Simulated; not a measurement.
According to DFT-PBE+D3(BJ) with PAW potentials, Ir in the fcc (Cu type) structure (Fm-3m) relaxes to a = 3.841 Å. Ir has 12 nearest neighbours from 2.72 Å (cuboctahedral).

Electronic character: metallic (no gap).

Measured, for comparison: a (Å) 3.831 [static lattice; 0 K; as given in Daniel Mejia-Rodriguez, S. B. Trickey, Physical review. B. (2018), arXiv:1807.09216] against 3.841. The calculation is for a static lattice.

The PBE+D3(BJ) relaxation kept the symmetry of its start. No spin polarisation was allowed. The pairwise dispersion correction was not fitted to metals. Scalar-relativistic: spin–orbit coupling is off unless named, which matters more the heavier the elements.

Potentials: the later of the program's two PAW sets.
